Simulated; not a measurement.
# C4H9 radical: one molecule under many settings, part 2 of 2

Gaussian basis; the settings change from run to run.

**6. revPBE0/STO-3G**

This run has restricted open-shell orbitals, D4 dispersion.

Contents of in.yaml:

```yaml
crystal:
  periodic: [false, false, false]
  atoms:
    - {symbol: C, position_ang: [-0.716515, 1.854834, 0.150188]}
    - {symbol: C, position_ang: [-0.258472, 0.495004, 0.515447]}
    - {symbol: C, position_ang: [0.152200, -0.479042, -0.524370]}
    - {symbol: C, position_ang: [0.793981, -1.738570, 0.034568]}
    - {symbol: H, position_ang: [-0.795465, 2.509562, 1.020147]}
    - {symbol: H, position_ang: [-1.707279, 1.838974, -0.331799]}
    - {symbol: H, position_ang: [-0.038046, 2.326352, -0.570425]}
    - {symbol: H, position_ang: [-0.422302, 0.134436, 1.526358]}
    - {symbol: H, position_ang: [-0.721837, -0.760037, -1.137950]}
    - {symbol: H, position_ang: [0.837866, 0.009596, -1.231070]}
    - {symbol: H, position_ang: [1.069404, -2.434134, -0.761036]}
    - {symbol: H, position_ang: [1.697466, -1.498304, 0.600370]}
    - {symbol: H, position_ang: [0.108990, -2.258680, 0.709582]}
basis:
  gaussian: {orbitals: STO-3G}
magnetization: {spin_polarized: false, initial_magnetization: 1}
hamiltonian: {xc: {name: revPBE0}, dispersion: d4}
```

The run is started by

```bash
$ dft run in.yaml --threads 4 --pin off --events-out ev --progress --plain --max-ram 10444MiB
```

Standard output:

```text
Functional definition: revPBE0
  name "revPBE0"
  cite "Zhang & Yang, Phys. Rev. Lett. 80, 890 (1998) doi:10.1103/PhysRevLett.80.890"
  cite "Adamo & Barone, J. Chem. Phys. 110, 6158 (1999) doi:10.1063/1.478522"
  cite "Perdew, Burke & Ernzerhof, Phys. Rev. Lett. 77, 3865 (1996) doi:10.1103/PhysRevLett.77.3865"
  parameter a = 0.25
  parameter kappa = 1.245
  parameter beta = 0.06672455060314922
  exchange = (1 - a)*pbe_x(kappa = kappa, mu = beta*pi^2/3) + a*exact_x
  correlation = pbe_c(beta = beta)
404 factors; integrals over basis functions are off by at most 4.3e-5 eV
mean field evaluation 1: about -4241.1615 eV, gradient 5.4e0 eV
mean field evaluation 2: about -4241.1189 eV, gradient 5.3e0 eV
mean field evaluation 4: about -4241.2888 eV, gradient 6.7e-1 eV
mean field evaluation 8: about -4241.2901 eV, gradient 3.0e-3 eV
mean field -4241.29008446 eV, -155.8645357541 hartree, gradient 3.1e-5 eV, S^2 0.750000; 0 other end points of the search recorded, 0 dependent functions left out
reference -4241.29010788 eV, -155.8645366150 hartree; 17, 16 occupied and 12, 13 virtual orbitals, 404 factors
Total energy: -4241.75260635 eV, -155.8815331202 hartree
```

Run time: 0.55 s. Hardware: 4 threads of Arm Neoverse V1, shared host.

**7. revPBE/ANO-RCC-VTZP**

Options: charge +1, multiplicity 1, high accuracy.

in.yaml: that of step 6 with these lines changed.

```diff
@@ -17,4 +17,5 @@
 basis:
-  gaussian: {orbitals: STO-3G}
-magnetization: {spin_polarized: false, initial_magnetization: 1}
-hamiltonian: {xc: {name: revPBE0}, dispersion: d4}
+  gaussian: {orbitals: ANO-RCC-VTZP}
+total_charge: 1
+hamiltonian: {xc: {name: revPBE}}
+accuracy: high
```

The command is unchanged.

Standard output:

```text
Functional definition: revPBE
  name "revPBE"
  cite "Zhang & Yang, Phys. Rev. Lett. 80, 890 (1998) doi:10.1103/PhysRevLett.80.890"
  cite "Perdew, Burke & Ernzerhof, Phys. Rev. Lett. 77, 3865 (1996) doi:10.1103/PhysRevLett.77.3865"
  parameter kappa = 1.245
  parameter beta = 0.06672455060314922
  exchange = pbe_x(kappa = kappa, mu = beta*pi^2/3)
  correlation = pbe_c(beta = beta)
4772 factors; integrals over basis functions are off by at most 2.9e-9 eV
mean field evaluation 1: about -4268.1809 eV, gradient 9.3e1 eV
mean field evaluation 2: about -4215.7386 eV, gradient 1.4e2 eV
mean field evaluation 4: about -4287.9370 eV, gradient 1.1e1 eV
mean field evaluation 8: about -4288.2640 eV, gradient 3.5e-1 eV
mean field evaluation 16: about -4288.2623 eV, gradient 1.1e-4 eV
mean field -4288.26226828 eV, -157.5907316707 hartree, gradient 1.7e-8 eV, S^2 0.000000; 0 other end points of the search recorded, 0 dependent functions left out
reference -4288.26227445 eV, -157.5907318975 hartree; 16, 16 occupied and 230, 230 virtual orbitals, 4772 factors
Total energy: -4288.26227445 eV, -157.5907318975 hartree
Relativity: scalar
```

Run time: 57 s. Hardware: 4 threads of Arm Neoverse V1, shared host; peak memory 2 GiB.

**8. B2PLYP/cc-pVTZ**

Set apart from the defaults: high accuracy.

in.yaml: that of step 7 with these lines changed.

```diff
@@ -17,5 +17,5 @@
 basis:
-  gaussian: {orbitals: ANO-RCC-VTZP}
-total_charge: 1
-hamiltonian: {xc: {name: revPBE}}
+  gaussian: {orbitals: cc-pVTZ}
+magnetization: {spin_polarized: true, initial_magnetization: 1}
+hamiltonian: {xc: {name: B2PLYP}}
 accuracy: high
```

Launched as before.

Standard output, shortened:

```text
Functional definition: B2PLYP
  name "B2PLYP"
  cite "Grimme, J. Chem. Phys. 124, 034108 (2006) doi:10.1063/1.2148954"
  cite "Becke, Phys. Rev. A 38, 3098 (1988) doi:10.1103/PhysRevA.38.3098"
  cite "Lee, Yang & Parr, Phys. Rev. B 37, 785 (1988) doi:10.1103/PhysRevB.37.785"
[...]
4498 factors; integrals over basis functions are off by at most 1.7e-8 eV
[...]
mean field -4284.75551714 eV, -157.4618609434 hartree, gradient 6.4e-8 eV, S^2 0.757146; 0 other end points of the search recorded, 0 dependent functions left out
4 core orbitals not correlated: weight in the atoms' cores, before any rotation towards them, 1.000 or more for the frozen orbitals, at most 0.000 for the correlated occupied ones
reference -4284.75554595 eV, -157.4618620021 hartree; 13, 12 occupied and 229, 230 virtual orbitals, 4498 factors
second order -22.29248636 eV of doubles, -0.00000000 eV of singles
Total energy: -4290.77451727 eV, -157.6830551182 hartree
```

Run time: 26 s. Hardware: 4 threads of Arm Neoverse V1, shared host; peak memory 1.9 GiB.

⟨S²⟩ 0.757.

**9. PBE/cc-pVTZ**

Options: restricted open-shell orbitals, D3(BJ) dispersion, high accuracy.

in.yaml: that of step 8 with these lines changed.

```diff
@@ -18,4 +18,5 @@
   gaussian: {orbitals: cc-pVTZ}
-magnetization: {spin_polarized: true, initial_magnetization: 1}
-hamiltonian: {xc: {name: B2PLYP}}
+magnetization: {spin_polarized: false, initial_magnetization: 1}
+hamiltonian: {xc: {name: PBE}, dispersion: d3bj}
 accuracy: high
+output: {forces: true}
```

Launched as before.

Standard output, shortened:

```text
Functional definition: PBE
  name "PBE"
  cite "Perdew, Burke & Ernzerhof, Phys. Rev. Lett. 77, 3865 (1996) doi:10.1103/PhysRevLett.77.3865"
  parent pbe
[...]
4498 factors; integrals over basis functions are off by at most 1.7e-8 eV
[...]
mean field -4288.72384824 eV, -157.6076944214 hartree, gradient 4.2e-8 eV, S^2 0.750000; 0 other end points of the search recorded, 0 dependent functions left out
[...]
reference -4288.72385236 eV, -157.6076945726 hartree; 17, 16 occupied and 229, 230 virtual orbitals, 4498 factors
Total energy: -4288.94470944 eV, -157.6158109207 hartree
Atom 0 at    -0.716515     1.854834     0.150188 Å, force     0.062988    -0.095985     0.087869 eV/Å
Atom 1 at    -0.258472     0.495004     0.515447 Å, force     0.032153     0.047262    -0.059614 eV/Å
Atom 2 at     0.152200    -0.479042    -0.524370 Å, force    -0.010916     0.070240     0.141017 eV/Å
Atom 3 at     0.793981    -1.738570     0.034568 Å, force     0.022709    -0.055336    -0.011876 eV/Å
Atom 4 at    -0.795465     2.509562     1.020147 Å, force    -0.030716     0.138937     0.166410 eV/Å
Atom 5 at    -1.707279     1.838974    -0.331799 Å, force    -0.216302     0.025073    -0.118189 eV/Å
Atom 6 at    -0.038046     2.326352    -0.570425 Å, force     0.122786     0.104471    -0.166609 eV/Å
Atom 7 at    -0.422302     0.134436     1.526358 Å, force    -0.029466    -0.072265     0.192223 eV/Å
Atom 8 at    -0.721837    -0.760037    -1.137950 Å, force    -0.177513    -0.060242    -0.157660 eV/Å
Atom 9 at     0.837866     0.009596    -1.231070 Å, force     0.123471     0.103978    -0.167776 eV/Å
Atom 10 at     1.069404    -2.434134    -0.761036 Å, force     0.057320    -0.146821    -0.146914 eV/Å
Atom 11 at     1.697466    -1.498304     0.600370 Å, force     0.170025     0.043627     0.110278 eV/Å
Atom 12 at     0.108990    -2.258680     0.709582 Å, force    -0.126538    -0.102940     0.130842 eV/Å
Dipole moment:    -0.033544     0.006267    -0.039427 e Å
```

Wall time 23 s (4 threads of Arm Neoverse V1, shared host); peak memory 1.7 GiB.

Largest force 0.248 eV/Å, dipole 0.25 D.

**10. wB97M-V/aug-cc-pVTZ**

Options: a point charge of -1.00 e beside it.

in.yaml: that of step 9 with these lines changed.

```diff
@@ -17,6 +17,5 @@
 basis:
-  gaussian: {orbitals: cc-pVTZ}
-magnetization: {spin_polarized: false, initial_magnetization: 1}
-hamiltonian: {xc: {name: PBE}, dispersion: d3bj}
-accuracy: high
+  gaussian: {orbitals: aug-cc-pVTZ, point_charges: [{charge: -1.00, position_ang: [5.126, -0.417, 0.707]}]}
+magnetization: {spin_polarized: true, initial_magnetization: 1}
+hamiltonian: {xc: {name: wB97M-V}}
 output: {forces: true}
```

Same command.

Standard output:

```text
Functional definition: wB97M-V
  name "wB97M-V"
  cite "Mardirossian & Head-Gordon, J. Chem. Phys. 144, 214110 (2016) doi:10.1063/1.4952647"
  cite "Becke, J. Chem. Phys. 107, 8554 (1997) doi:10.1063/1.475007"
  cite "Vydrov & Van Voorhis, J. Chem. Phys. 133, 244103 (2010) doi:10.1063/1.3521275"
  # Of w^i u^j: cxij and so on, Table III.
  parameter omega = 0.3/bohr
  parameter cx = 0.15
  parameter cx01 = 1.007
  parameter cx10 = 0.259
  parameter css00 = 0.443
  parameter css04 = -1.437
  parameter css10 = -4.535
  parameter css20 = -3.390
  parameter css43 = 4.278
  parameter cos00 = 1.000
  parameter cos10 = 1.358
  parameter cos20 = 2.924
  parameter cos21 = -8.812
  parameter cos60 = -1.390
  parameter cos61 = 9.142
  parameter b = 6.0
  parameter c = 0.01
  gx(w, u) = 1 - cx + cx01*u + cx10*w
  gss(w, u) = css00 + css04*u^4 + css10*w + css20*w^2 + css43*w^4*u^3
  gos(w, u) = cos00 + cos10*w + (cos20 + cos21*u)*w^2 + (cos60 + cos61*u)*w^6
  exchange = spin_sum(e_x_unif_sr(omega)*gx(b97_w, b97_u_x)) + cx*exact_x_sr(omega) + exact_x_lr(omega)
  correlation = spin_sum(e_c_pw_mod_same_spin*gss(b97_w, b97_u_same))
      + integral(e_c_pw_mod_opposite_spin*gos(b97_w_opposite, b97_u_opposite)) + vv10(b, c)
1364 factors; their error is unknown
612 factors; integrals over basis functions are off by at most 1.4e-5 eV
mean field evaluation 1: about -4285.4529 eV, gradient 3.8e1 eV
mean field evaluation 2: about -4288.6624 eV, gradient 2.8e1 eV
mean field evaluation 4: about -4292.3651 eV, gradient 9.2e-1 eV
mean field evaluation 8: about -4292.3442 eV, gradient 3.3e-1 eV
mean field evaluation 16: about -4292.3446 eV, gradient 1.3e-4 eV
mean field -4292.34458068 eV, -157.7407538844 hartree, gradient 5.8e-5 eV, S^2 0.753652; 0 other end points of the search recorded, 0 dependent functions left out
the calculation of the forces begins
reference -4292.34467031 eV, -157.7407571780 hartree; 17, 16 occupied and 374, 375 virtual orbitals, 1364 factors
Total energy: -4292.34467031 eV, -157.7407571780 hartree
Atom 0 at    -0.716515     1.854834     0.150188 Å, force    -0.020869     0.182501    -0.043916 eV/Å
Atom 1 at    -0.258472     0.495004     0.515447 Å, force    -0.124337    -0.156458     0.144071 eV/Å
Atom 2 at     0.152200    -0.479042    -0.524370 Å, force     0.024218     0.077000    -0.211029 eV/Å
Atom 3 at     0.793981    -1.738570     0.034568 Å, force     0.205895    -0.138535     0.185384 eV/Å
Atom 4 at    -0.795465     2.509562     1.020147 Å, force     0.016051    -0.038373    -0.055984 eV/Å
Atom 5 at    -1.707279     1.838974    -0.331799 Å, force     0.019333    -0.002106     0.003149 eV/Å
Atom 6 at    -0.038046     2.326352    -0.570425 Å, force    -0.027619    -0.049756     0.070395 eV/Å
Atom 7 at    -0.422302     0.134436     1.526358 Å, force     0.076750     0.058393    -0.090920 eV/Å
Atom 8 at    -0.721837    -0.760037    -1.137950 Å, force    -0.025515     0.038606     0.014892 eV/Å
Atom 9 at     0.837866     0.009596    -1.231070 Å, force    -0.017790    -0.050394     0.118482 eV/Å
Atom 10 at     1.069404    -2.434134    -0.761036 Å, force     0.000068     0.079428     0.060602 eV/Å
Atom 11 at     1.697466    -1.498304     0.600370 Å, force    -0.026650    -0.007314    -0.147342 eV/Å
Atom 12 at     0.108990    -2.258680     0.709582 Å, force    -0.038578     0.027406    -0.038269 eV/Å
Dipole moment:     0.210498    -0.023291    -0.002540 e Å
```

It took 37 s on 4 threads of Arm Neoverse V1, shared host; peak memory 2.2 GiB.

Largest force 0.310 eV/Å, dipole 1.02 D, ⟨S²⟩ 0.754.

**11. The runs in one table**

```
              level  charge  multiplicity               geometry  functions  energy (eV)    time
 B3LYP/x2c-TZVPPall       0             2                relaxed        250    -4297.551   4.7 s
revPBE/ANO-RCC-VTZP      -1             1                relaxed        246    -4295.646     8 s
 wPBEh/x2c-TZVPPall       1             1                 scaled        250    -4282.329   4.9 s
       wB97X/6-31G*       0             2   shaken, point charge         78    -4290.168    12 s
     revPBE0/STO-3G       0             2                relaxed         29    -4241.753  0.55 s
revPBE/ANO-RCC-VTZP       1             1                relaxed        246    -4288.262    57 s
     B2PLYP/cc-pVTZ       0             2                relaxed        246    -4290.775    26 s
        PBE/cc-pVTZ       0             2                relaxed        246    -4288.945    23 s
wB97M-V/aug-cc-pVTZ       0             2  relaxed, point charge        391    -4292.345    37 s
```

**12. Results**

What follows sums up all 2 parts.

| quantity | value |
| --- | --- |
| runs | 9 |
| quickest | revPBE0/STO-3G, 0.55 s |
| slowest | revPBE/ANO-RCC-VTZP, 57 s |
| spread of total energies, same state and geometry | 55.8 eV |
| dipole, same state and geometry | 0.24 to 0.25 D |

What this shows: revPBE/ANO-RCC-VTZP took 103 times as long as revPBE0/STO-3G. The jobs differ in tasks and options as well as level. Total energies at one charge and spin differ by 56 eV between levels, so only differences within one level mean anything. At the PBE0-D4/def2-TZVP geometry and in the same state, runs without warnings or point charges leave forces up to 0.25 eV/Å (PBE/cc-pVTZ).
